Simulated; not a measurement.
# Al2O (triplet): one geometry, many settings

Aim: run Al2O (triplet) at one geometry under a spread of methods and options, and see what each costs and gives.

The runs use an electronic-structure code, Gaussian basis; the settings change from run to run.

40 further runs of the same task are left out: 12 for a known fault of the program, 14 that didn't finish, 14 set aside as unsound or not needed.

### Step 1. What is computed

The geometry is a PBE0/def2-TZVP stationary point (not a proven minimum).

3 atoms, charge 0, spin multiplicity 3.

Atoms are counted from 1 here; the program's logs count them from 0.

Bond lengths: Al1–O2 1.699 Å, O2–Al3 1.699 Å. Angles: Al1–O2–Al3 180.0°.

### Step 2. NEVPT2(2,3)/cc-pVDZ

Contents of in.yaml:

```yaml
crystal:
  periodic: [false, false, false]
  atoms:
    - {symbol: Al, position_ang: [0.000000, 0.000000, 1.699100]}
    - {symbol: O, position_ang: [0.000000, 0.000000, 0.000000]}
    - {symbol: Al, position_ang: [0.000000, 0.000000, -1.699100]}
basis:
  gaussian: {orbitals: cc-pVDZ}
magnetization: {spin_polarized: false, initial_magnetization: 2}
correlation: {method: sc_nevpt2, electrons: outside_noble_gas, active_space: {window: {electrons: 2, orbitals: 3}, states: [{multiplicity: 3, weights: [1, 1, 0.5]}], root: 2}}
scf: {lower_state_search: off}
```

Launch:

```
dft run in.yaml --threads 1 --pin off --events-out ev --progress --plain --max-ram 2393MiB
```

The program printed:

```text
Functional definition: HF
  name "HF"
  cite "Fock, Z. Phys. 61, 126 (1930) doi:10.1007/BF01340294"
  parent pbe
  exchange = exact_x
  correlation = 0
these checks for a lower state are left out or cut short: stability, starts, cluster_reference, orbital_swaps, neighbouring_geometries, increment
907 factors; integrals over basis functions are off by at most 1.9e-7 eV
mean field evaluation 1: about -15197.2939 eV, gradient 4.1e1 eV
mean field evaluation 2: about -15197.3001 eV, gradient 4.1e1 eV
mean field evaluation 4: about -15201.1412 eV, gradient 3.5e0 eV
mean field evaluation 8: about -15201.2154 eV, gradient 4.7e-2 eV
mean field evaluation 16: about -15202.0835 eV, gradient 3.0e0 eV
mean field -15203.37337987 eV, -558.7136664936 hartree, gradient 1.3e-6 eV, S^2 2.000000; 0 other end points of the search recorded, 0 dependent functions left out
reference -15203.37337987 eV, -558.7136664936 hartree; 18, 16 occupied and 32, 34 virtual orbitals, 907 factors
state -15203.32420156 eV, -558.7118592239 hartree
state -15203.32420156 eV, -558.7118592239 hartree
state -15197.66215596 eV, -558.5037828863 hartree
state -15203.32420156 eV, -558.7118592239 hartree; corrected -15210.21781781 eV, -558.9651949487 hartree
state -15203.32420156 eV, -558.7118592239 hartree; corrected -15210.21781781 eV, -558.9651949487 hartree
state -15197.66215596 eV, -558.5037828863 hartree; corrected -15204.85843788 eV, -558.7682413688 hartree
Total energy: -15204.85843788 eV, -558.7682413688 hartree
Checks for a lower state left out: stability, starts, cluster_reference, orbital_swaps, neighbouring_geometries, increment
```

It took 1.5 s on 1 thread of Arm Neoverse V1, shared host.

From the report: 2 determinants; active occupations (of the averaged states) 0.80, 0.60, 0.60.

### Step 3. NEVPT2(8,6)/cc-pVDZ

Contents of in.yaml:

```yaml
crystal:
  periodic: [false, false, false]
  atoms:
    - {symbol: Al, position_ang: [0.000000, 0.000000, 1.699100]}
    - {symbol: O, position_ang: [0.000000, 0.000000, 0.000000]}
    - {symbol: Al, position_ang: [0.000000, 0.000000, -1.699100]}
basis:
  gaussian: {orbitals: cc-pVDZ}
magnetization: {spin_polarized: false, initial_magnetization: 2}
hamiltonian: {pseudopotentials: {relativity: none}}
correlation: {method: sc_nevpt2, electrons: outside_noble_gas, active_space: {window: {electrons: 8, orbitals: 6}, states: [{multiplicity: 3, weights: [1, 1, 1, 1]}, {multiplicity: 5, weights: [1]}], root: 1}}
output: {forces: true}
```

Same command.

The program printed, shortened:

```text
Functional definition: HF
  name "HF"
  cite "Fock, Z. Phys. 61, 126 (1930) doi:10.1007/BF01340294"
  parent pbe
[...]
907 factors; integrals over basis functions are off by at most 1.9e-7 eV
[...]
mean field -15203.37337987 eV, -558.7136664936 hartree, gradient 1.3e-6 eV, S^2 2.000000; 14 other end points of the search recorded, 0 dependent functions left out
reference -15201.21544688 eV, -558.6343639189 hartree; 18, 16 occupied and 32, 34 virtual orbitals, 907 factors
state -15203.65442609 eV, -558.7239947517 hartree
state -15203.49605358 eV, -558.7181746693 hartree
state -15200.90868091 eV, -558.6230904775 hartree
state -15199.20991879 eV, -558.5606621211 hartree
state -15203.65442609 eV, -558.7239947517 hartree; corrected -15209.92862056 eV, -558.9545671458 hartree
state -15203.49605358 eV, -558.7181746693 hartree; corrected -15209.90355337 eV, -558.9536459435 hartree
state -15200.90868091 eV, -558.6230904775 hartree; corrected -15206.96743555 eV, -558.8457456035 hartree
state -15199.20991879 eV, -558.5606621211 hartree; corrected -15206.94212831 eV, -558.8448155797 hartree
state -15200.91329790 eV, -558.6232601487 hartree
state -15200.91329790 eV, -558.6232601487 hartree; corrected -15206.93880207 eV, -558.8446933426 hartree
[...]
WARN: the results are in doubt because the forces break the atoms' symmetry
Total energy: -15209.90355337 eV, -558.9536459435 hartree
Atom 0 at     0.000000     0.000000     1.699100 Å, force     0.000000     0.000000     1.195143 eV/Å
Atom 1 at     0.000000     0.000000     0.000000 Å, force    -0.000000    -0.000000     0.135349 eV/Å
Atom 2 at     0.000000     0.000000    -1.699100 Å, force     0.000000     0.000000    -1.330492 eV/Å
Dipole moment:    -0.000000    -0.000000    -0.203893 e Å
In doubt: the forces break the atoms' symmetry
```

Wall time 20 s (1 thread of Arm Neoverse V1, shared host).

From the report: 108 determinants; active occupations (of the averaged states) 2.00, 1.99, 1.39, 1.18, 0.81, 0.62. The program marks this result as in doubt; its last lines say why.

### Step 4. HF/cc-pVDZ

Contents of in.yaml:

```yaml
crystal:
  periodic: [false, false, false]
  atoms:
    - {symbol: Al, position_ang: [0.000000, 0.000000, 1.699100]}
    - {symbol: O, position_ang: [0.000000, 0.000000, 0.000000]}
    - {symbol: Al, position_ang: [0.000000, 0.000000, -1.699100]}
basis:
  gaussian: {orbitals: cc-pVDZ, point_charges: [{charge: -1.00, position_ang: [3.702, -0.774, 0.376]}]}
magnetization: {spin_polarized: false, initial_magnetization: 2}
hamiltonian: {xc: hf}
scf: {lower_state_search: off}
output: {orbitals: {seedname: orbitals}}
```

The command is unchanged.

The program printed:

```text
Functional definition: HF
  name "HF"
  cite "Fock, Z. Phys. 61, 126 (1930) doi:10.1007/BF01340294"
  parent pbe
  exchange = exact_x
  correlation = 0
these checks for a lower state are left out or cut short: stability, starts, cluster_reference, orbital_swaps, neighbouring_geometries, increment
491 factors; integrals over basis functions are off by at most 5.1e-4 eV
mean field evaluation 1: about -15197.8174 eV, gradient 4.1e1 eV
mean field evaluation 2: about -15197.8229 eV, gradient 4.1e1 eV
mean field evaluation 4: about -15203.0249 eV, gradient 5.1e0 eV
mean field evaluation 8: about -15203.7578 eV, gradient 4.3e-1 eV
mean field -15203.76032813 eV, -558.7278865797 hartree, gradient 5.6e-6 eV, S^2 2.000000; 0 other end points of the search recorded, 0 dependent functions left out
reference -15203.76032813 eV, -558.7278865797 hartree; 18, 16 occupied and 32, 34 virtual orbitals, 491 factors
Total energy: -15203.76032813 eV, -558.7278865797 hartree
Checks for a lower state left out: stability, starts, cluster_reference, orbital_swaps, neighbouring_geometries, increment
```

Run time: 0.33 s. Hardware: 1 thread of Arm Neoverse V1, shared host.

### Step 5. MP2 on UHF/cc-pVDZ

Contents of in.yaml:

```yaml
crystal:
  periodic: [false, false, false]
  atoms:
    - {symbol: Al, position_ang: [0.000000, 0.000000, 1.699100]}
    - {symbol: O, position_ang: [0.000000, 0.000000, 0.000000]}
    - {symbol: Al, position_ang: [0.000000, 0.000000, -1.699100]}
basis:
  gaussian: {orbitals: cc-pVDZ}
magnetization: {spin_polarized: true, initial_magnetization: 2}
correlation: {method: mp2, electrons: all}
```

Launched as before.

The program printed, shortened:

```text
Functional definition: HF
  name "HF"
  cite "Fock, Z. Phys. 61, 126 (1930) doi:10.1007/BF01340294"
  parent pbe
[...]
491 factors; integrals over basis functions are off by at most 5.1e-4 eV
[...]
mean field -15203.38983284 eV, -558.7142711292 hartree, gradient 2.9e-6 eV, S^2 2.002330; 16 other end points of the search recorded, 0 dependent functions left out
reference -15203.38983284 eV, -558.7142711292 hartree; 18, 16 occupied and 32, 34 virtual orbitals, 491 factors
second order -7.16739537 eV of doubles, -0.00000000 eV of singles
Total energy: -15210.55722821 eV, -558.9776680508 hartree
```

It took 3.1 s on 1 thread of Arm Neoverse V1, shared host.

From the report: ⟨S²⟩ of the determinant 2.002 (pure triplet: 2.00).

### Step 6. CCSDT(Q)/STO-3G

Contents of in.yaml:

```yaml
crystal:
  periodic: [false, false, false]
  atoms:
    - {symbol: Al, position_ang: [0.000000, 0.000000, 1.699100]}
    - {symbol: O, position_ang: [0.000000, 0.000000, 0.000000]}
    - {symbol: Al, position_ang: [0.000000, 0.000000, -1.699100]}
basis:
  gaussian: {orbitals: STO-3G}
magnetization: {spin_polarized: false, initial_magnetization: 2}
hamiltonian: {xc: {name: PBE}}
correlation: {method: ccsdt_q, electrons: valence, diis_vectors: 2}
accuracy: high
output: {forces: true}
```

The command is unchanged.

The program printed, shortened:

```text
Functional definition: PBE
  name "PBE"
  cite "Perdew, Burke & Ernzerhof, Phys. Rev. Lett. 77, 3865 (1996) doi:10.1103/PhysRevLett.77.3865"
  parent pbe
[...]
400 factors; integrals over basis functions are off by at most 2.1e-8 eV
[...]
mean field -15038.20935120 eV, -552.6440003920 hartree, gradient 2.8e-8 eV, S^2 2.000000; 10 other end points of the search recorded, 0 dependent functions left out
[...]
11 core orbitals not correlated: weight in the atoms' cores, before any rotation towards them, 0.999 or more for the frozen orbitals, at most 0.000 for the correlated occupied ones
reference -15010.33131119 eV, -551.6195013183 hartree; 7, 5 occupied and 5, 7 virtual orbitals, 400 factors
second order -4.49311820 eV of doubles, -0.57359190 eV of singles
cycle   1  -4.10851441 eV  change   -3.2e-1 eV  update   1.5e-1
[...]
cycle  46  -5.35551458 eV  change  -9.9e-10 eV  update  6.3e-10
perturbative correction -0.05855545 eV, -0.0021518732 hartree
WARN: these amplitudes may be one of several solutions (largest doubles amplitude 0.43, level shift 5.04 eV)
[...]
Total energy: -15015.74538123 eV, -551.8184647223 hartree
Atom 0 at     0.000000     0.000000     1.699100 Å, force     0.000000     0.000000    -0.984869 eV/Å
Atom 1 at     0.000000     0.000000     0.000000 Å, force    -0.000000     0.000000     0.000000 eV/Å
Atom 2 at     0.000000     0.000000    -1.699100 Å, force     0.000000     0.000000     0.984869 eV/Å
Dipole moment:     0.000000     0.000000    -0.000000 e Å
```

Wall time 29 s (1 thread of Arm Neoverse V1, shared host); peak memory 0.28 GiB.

From the report: correlation -5.4141 eV; T1 0.019; largest double amplitude 0.43. The orbitals are Kohn-Sham ones, so correlation energy and T1 don't compare with those on Hartree-Fock orbitals. The report flags that the cluster equations may have other roots.

### Step 7. CCSDT(Q)/B on ROHF/STO-3G

in.yaml: that of step 6 with these lines changed.

```diff
@@ -9,5 +9,3 @@
 magnetization: {spin_polarized: false, initial_magnetization: 2}
-hamiltonian: {xc: {name: PBE}}
-correlation: {method: ccsdt_q, electrons: valence, diis_vectors: 2}
+correlation: {method: ccsdt_q_b, electrons: outside_noble_gas}
 accuracy: high
-output: {forces: true}
```

Same command.

The program printed, shortened:

```text
Functional definition: HF
  name "HF"
  cite "Fock, Z. Phys. 61, 126 (1930) doi:10.1007/BF01340294"
  parent pbe
[...]
400 factors; integrals over basis functions are off by at most 2.1e-8 eV
[...]
mean field -15012.74321040 eV, -551.7081369792 hartree, gradient 8.6e-8 eV, S^2 2.000000; 16 other end points of the search recorded, 0 dependent functions left out
[...]
determinant -15012.74321040 eV, -551.7081369792 hartree, with singles and doubles -15015.45314567 eV, -551.8077252637 hartree
determinant -15011.05852520 eV, -551.6462259402 hartree, with singles and doubles -15015.51532331 eV, -551.8100102498 hartree
determinant -15010.47201852 eV, -551.6246722171 hartree, with singles and doubles -15012.82643537 eV, -551.7111954405 hartree
determinant -15010.40901255 eV, -551.6223567907 hartree, with singles and doubles -15012.79255082 eV, -551.7099502062 hartree
[...]
determinant -15009.40147040 eV, -551.5853302996 hartree, with singles and doubles -15011.74558009 eV, -551.6714747419 hartree
determinant -15012.74321040 eV, -551.7081369792 hartree, with singles and doubles -15015.51341400 eV, -551.8099400839 hartree
determinant -15011.05852520 eV, -551.6462259402 hartree, with singles and doubles -15015.51924750 eV, -551.8101544611 hartree
[...]
11 core orbitals not correlated: weight in the atoms' cores, before any rotation towards them, 1.000 or more for the frozen orbitals, at most 0.000 for the correlated occupied ones
reference -15011.05852520 eV, -551.6462259402 hartree; 7, 5 occupied and 5, 7 virtual orbitals, 400 factors
second order -3.59436904 eV of doubles, -0.14614952 eV of singles
cycle   1  -3.50620617 eV  change   -7.4e-1 eV  update   1.4e-1
[...]
cycle  33  -4.87669335 eV  change  -5.6e-10 eV  update  3.1e-10
perturbative correction -0.02122809 eV, -0.0007801177 hartree
WARN: these amplitudes may be one of several solutions (largest doubles amplitude 0.43, level shift 5.49 eV)
Total energy: -15015.95644663 eV, -551.8262212329 hartree
```

It took 6.5 s on 1 thread of Arm Neoverse V1, shared host.

From the report: correlation -4.8979 eV; T1 0.043; largest double amplitude 0.43. The report flags that the cluster equations may have other roots.

### Step 8. HF/cc-pVDZ

in.yaml: that of step 7 with these lines changed.

```diff
@@ -7,5 +7,5 @@
 basis:
-  gaussian: {orbitals: STO-3G}
+  gaussian: {orbitals: cc-pVDZ}
 magnetization: {spin_polarized: false, initial_magnetization: 2}
-correlation: {method: ccsdt_q_b, electrons: outside_noble_gas}
-accuracy: high
+hamiltonian: {xc: hf}
+output: {orbitals: {seedname: orbitals}}
```

The command is unchanged.

The program printed:

```text
Functional definition: HF
  name "HF"
  cite "Fock, Z. Phys. 61, 126 (1930) doi:10.1007/BF01340294"
  parent pbe
  exchange = exact_x
  correlation = 0
491 factors; integrals over basis functions are off by at most 5.1e-4 eV
mean field evaluation 1: about -15197.2944 eV, gradient 4.1e1 eV
mean field evaluation 2: about -15197.3000 eV, gradient 4.1e1 eV
mean field evaluation 4: about -15201.1408 eV, gradient 3.5e0 eV
mean field evaluation 8: about -15201.2152 eV, gradient 4.7e-2 eV
mean field evaluation 16: about -15201.2152 eV, gradient 8.9e-6 eV
mean field evaluation 32: about -15201.5676 eV, gradient 2.2e0 eV
mean field evaluation 64: about -15199.3115 eV, gradient 3.0e0 eV
mean field evaluation 96: about -15201.2152 eV, gradient 4.4e-4 eV
mean field -15203.37317573 eV, -558.7136589917 hartree, gradient 6.4e-5 eV, S^2 2.000000; 5 other end points of the search recorded, 0 dependent functions left out
reference -15203.37317573 eV, -558.7136589917 hartree; 18, 16 occupied and 32, 34 virtual orbitals, 491 factors
Total energy: -15203.37317573 eV, -558.7136589917 hartree
```

Run time: 1.4 s. Hardware: 1 thread of Arm Neoverse V1, shared host.

### Step 9. MP2 on ROHF/cc-pVDZ

in.yaml: that of step 8 with these lines changed.

```diff
@@ -9,3 +9,3 @@
 magnetization: {spin_polarized: false, initial_magnetization: 2}
-hamiltonian: {xc: hf}
-output: {orbitals: {seedname: orbitals}}
+correlation: {method: mp2, electrons: outside_noble_gas}
+accuracy: high
```

Launched as before.

The program printed, shortened:

```text
Functional definition: HF
  name "HF"
  cite "Fock, Z. Phys. 61, 126 (1930) doi:10.1007/BF01340294"
  parent pbe
[...]
989 factors; integrals over basis functions are off by at most 3.4e-9 eV
[...]
mean field -15203.37337994 eV, -558.7136664962 hartree, gradient 1.1e-8 eV, S^2 2.000000; 15 other end points of the search recorded, 0 dependent functions left out
[...]
11 core orbitals not correlated: weight in the atoms' cores, before any rotation towards them, 1.000 or more for the frozen orbitals, at most 0.000 for the correlated occupied ones
reference -15203.37337994 eV, -558.7136664962 hartree; 7, 5 occupied and 32, 34 virtual orbitals, 989 factors
second order -6.83619959 eV of doubles, -0.00954803 eV of singles
Total energy: -15210.21912756 eV, -558.9652430810 hartree
```

Run time: 7 s. Hardware: 1 thread of Arm Neoverse V1, shared host.

### Step 10. CISDT/STO-3G

in.yaml: that of step 9 with these lines changed.

```diff
@@ -7,5 +7,5 @@
 basis:
-  gaussian: {orbitals: cc-pVDZ}
+  gaussian: {orbitals: STO-3G}
 magnetization: {spin_polarized: false, initial_magnetization: 2}
-correlation: {method: mp2, electrons: outside_noble_gas}
-accuracy: high
+correlation: {active_space: {ras: {orbitals: [5, 2, 5], electrons: 12, max_holes: 3, max_particles: 3}, fixed_orbitals: true}}
+output: {forces: true}
```

Launched as before.

The program printed, shortened:

```text
Functional definition: HF
  name "HF"
  cite "Fock, Z. Phys. 61, 126 (1930) doi:10.1007/BF01340294"
  parent pbe
[...]
260 factors; integrals over basis functions are off by at most 3.1e-5 eV
[...]
mean field -15012.74304465 eV, -551.7081308880 hartree, gradient 7.8e-6 eV, S^2 2.000000; 13 other end points of the search recorded, 0 dependent functions left out
reference -15012.74304465 eV, -551.7081308880 hartree; 18, 16 occupied and 5, 7 virtual orbitals, 260 factors
state -15015.79587732 eV, -551.8203204196 hartree
[...]
WARN: the results are in doubt because the forces break the atoms' symmetry
Total energy: -15015.79587732 eV, -551.8203204196 hartree
Atom 0 at     0.000000     0.000000     1.699100 Å, force     0.000000     0.000000    -0.909616 eV/Å
Atom 1 at     0.000000     0.000000     0.000000 Å, force     0.000000    -0.000000    -0.341853 eV/Å
Atom 2 at     0.000000     0.000000    -1.699100 Å, force    -0.000000     0.000000     1.251469 eV/Å
Dipole moment:     0.000000    -0.000000     0.028127 e Å
In doubt: the forces break the atoms' symmetry
```

It took 2.4 s on 1 thread of Arm Neoverse V1, shared host.

From the report: 12,368 determinants. The program marks this result as in doubt; its last lines say why.

### Step 11. All runs side by side

Where basis and cores are those of an earlier RCCSDT(Q)/cc-pVDZ run (-15210.9586 eV), and the state is the same kind, the miss against it is given. † marks a result that the program doubts.

```tsv
level	correlated	functions	energy (eV)	from RCCSDT(Q) (meV)	time
NEVPT2(2,3)/cc-pVDZ (excited root 2 of an average)	outside noble gas	50	-15204.8584		1.5 s
NEVPT2(8,6)/cc-pVDZ (excited root 1 of an average) †	outside noble gas	50	-15209.9036		20 s
HF/cc-pVDZ (beside a point charge)		50	-15203.7603		0.33 s
MP2 on UHF/cc-pVDZ	all	50	-15210.5572		3.1 s
CCSDT(Q)/STO-3G (on PBE orbitals) †	valence	23	-15015.7454		29 s
CCSDT(Q)/B on ROHF/STO-3G †	outside noble gas	23	-15015.9564		6.5 s
HF/cc-pVDZ		50	-15203.3732	7585.4	1.4 s
MP2 on ROHF/cc-pVDZ	outside noble gas	50	-15210.2191	739.5	7 s
CISDT/STO-3G †	valence	23	-15015.7959		2.4 s
```

### Step 12. Summary of results

```
quantity                                       value
    runs                                           9
quickest  HF/cc-pVDZ (beside a point charge), 0.33 s
 slowest   CCSDT(Q)/STO-3G (on PBE orbitals) †, 29 s
```

**Reading.** Total energies in different bases, with other cores or another treatment of relativity can't be set against each other. CCSDT(Q)/STO-3G (on PBE orbitals) † took 86 times as long as HF/cc-pVDZ (beside a point charge); the jobs differ in more than the method. Hartree-Fock, CASSCF and CASCI lack dynamic correlation by design.
